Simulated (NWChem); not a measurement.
# OCS (carbonyl sulfide): PBE/def2-TZVP

What is the vertical ionisation energy of OCS (carbonyl sulfide) at PBE/def2-TZVP? 

The results are computed with NWChem 7.3.0.

3 further runs of the same task are left out: 3 set aside as unsound or not needed.

**The experiment to reproduce.**

From NIST CCCBDB, for the gas: dipole moment 0.71 D.

How close the calculation comes is told below.

## (1) The molecule

OCS has 3 atoms, charge 0, and is taken as a singlet. As SMILES, `O=C=S`. The coordinates come from a PBE0-D4/def2-TZVP relaxation.

Bond lengths: O1–C2 1.152 Å, C2–S3 1.558 Å. Angles: O1–C2–S3 180.0°.

## (2) Energy and gradient at PBE/def2-TZVP

calc.nw reads:

```
start calc
title "COS"
memory stack 880 mb heap 220 mb global 1100 mb

geometry noautosym nocenter noautoz
 O     0.921990    0.684410    0.582150
 C     0.096740    0.071800    0.061080
 S    -1.018720   -0.756210   -0.643230
end

basis "ao basis" spherical bse
 * library def2-TZVP
end

dft
 xc xpbe96 cpbe96
 grid fine
 convergence energy 1e-08
 maxiter 100
 mulliken
end

task dft gradient
```

The run is started by

```console
$ nwchem calc.nw > calc.out
```

Standard output:

```text
[...]
          Wavefunction type:  closed shell.
          No. of atoms     :     3
          No. of electrons :    30
[...]
          Charge           :     0
          Spin multiplicity:     1
[...]
          AO basis - number of functions:    99
[...]
              XC Information
              --------------
          PerdewBurkeErnzerhof Exchange Functional  1.000
            Perdew 1991 LDA Correlation Functional  1.000 local
           PerdewBurkeErnz. Correlation Functional  1.000 non-local
[...]
 d= 0,ls=0.0,diis     1   -511.2058573186 -5.91D+02  1.12D-02  1.46D+00     1.7
[...]
 d= 0,ls=0.0,diis    12   -511.3173173884 -1.58D-09  4.48D-08  7.23D-11    15.1
         Total DFT energy =     -511.317317388448
      One electron energy =     -862.092625967624
           Coulomb energy =      310.493795181268
    Exchange-Corr. energy =      -39.373488265527
 Nuclear repulsion energy =       79.655001663435
[...]
      Total Density - Mulliken Population Analysis
     ---------------------------------------------
    Atom       Charge   Shell Charges
 -----------   ------   -------------------------------------------------------
    1 O    8     8.08   0.79  1.18  0.62  0.90  0.30  1.89  1.71  0.66  0.00  0.02  0.00
    2 C    6     5.79   0.86  1.11  0.60  0.46  0.01  1.27  1.06  0.25  0.04  0.12  0.02
    3 S   16    16.13   2.01  0.47  1.48  1.13  0.72  4.19  1.66  0.95  2.31  1.09  0.04  0.07  0.01
[...]
  wavefunction    = closed shell
                         DFT ENERGY GRADIENTS
    atom               coordinates                        gradient
                 x          y          z           x          y          z
   1 O       1.742308   1.293347   1.100104   -0.024126  -0.017908  -0.015233
   2 C       0.182812   0.135682   0.115424    0.016184   0.012012   0.010219
   3 S      -1.925102  -1.429030  -1.215528    0.007942   0.005896   0.005015
[...]
```

Run time: 26 s. Hardware: 1 thread of AMD EPYC 7R43 (Zen 3), shared host; peak memory 0.12 GiB.

## (3) The doublet cation: the energy at UPBE/def2-TZVP

run.py reads:

```python
from ase import Atoms
from ase.calculators.nwchem import NWChem

atoms = Atoms(['O', 'C', 'S'], positions=[
    [0.921990, 0.684410, 0.582150],
    [0.096740, 0.071800, 0.061080],
    [-1.018720, -0.756210, -0.643230],
])

calc = NWChem(
    label='m1',
    theory='dft',
    memory='2200 mb',
    basis='def2-TZVP',
    basispar='spherical bse',
    charge=1,
    dft={'xc': 'xpbe96 cpbe96', 'mult': '2', 'grid': 'fine', 'convergence': 'energy 1e-08', 'iterations': '100', 'mulliken': None, 'print': 'low'},
    task='energy',
)
atoms.calc = calc

print("Total energy (eV):", round(atoms.get_potential_energy(), 6))
```

The run is started by

```console
$ export ASE_NWCHEM_COMMAND="nwchem PREFIX.nwi > PREFIX.nwo"
$ python run.py
```

Standard output:

```text
Total energy (eV): -13902.435323
```

The calculator wrote m1.nwi:

```
title "m1"

permanent_dir m1

scratch_dir m1

start m1

geometry units angstrom nocenter noautosym noautoz
  O  9.2198999999999998e-01 6.8440999999999996e-01 5.8214999999999995e-01
  C  9.6740000000000007e-02 7.1800000000000003e-02 6.1080000000000002e-02
  S  -1.0187200000000001e+00 -7.5621000000000005e-01 -6.4322999999999997e-01
end

charge 1

memory 2200 mb

basis spherical bse noprint
   * library def2-TZVP
end

dft
  xc xpbe96 cpbe96
  mult 2
  grid fine
  convergence energy 1e-08
  iterations 100
  mulliken
  print low
end

task dft energy
```

m1.nwo, shortened:

```text
[...]
         Total DFT energy =     -510.905078856858
      One electron energy =     -852.575453348914
           Coulomb energy =      301.055077439459
    Exchange-Corr. energy =      -39.039704610837
 Nuclear repulsion energy =       79.655001663435
[... 19 lines left out ...]
    Atom       Charge   Shell Charges
 -----------   ------   -------------------------------------------------------
[...]
      <S2> =      0.7564 (Exact =     0.7500)
[...]
```

Wall time 37 s (1 thread of AMD EPYC 7R43 (Zen 3), shared host); peak memory 0.12 GiB.

## (4) Summary of results

At PBE/def2-TZVP:

| quantity | value |
| --- | --- |
| singlet OCS: total energy | -511.31732 Eh |
| singlet OCS: dipole moment | 0.67 D |
| singlet OCS: HOMO energy | -7.44 eV |
| singlet OCS: LUMO energy | -1.79 eV |
| singlet OCS: HOMO–LUMO gap | 5.64 eV |
| singlet OCS: largest force on an atom | 1.732 eV/Å |
| doublet cation: total energy | -510.90508 Eh |
| doublet cation: ⟨S²⟩ | 0.756 |
| vertical ionisation energy (to the doublet cation) | 11.218 eV |

What this shows: Removing an electron at fixed nuclei costs 11.22 eV (1082 kJ/mol). The largest force (singlet OCS) is 1.73 eV/Å: the shape isn't a stationary point for this species at this level. −ε(HOMO) before ionisation, 7.44 eV, is 3.78 eV below this ionisation energy. At PBE/def2-TZVP: The measured dipole moment is 0.71 D (NIST CCCBDB); the computed value is 0.04 D (6 %) too low.
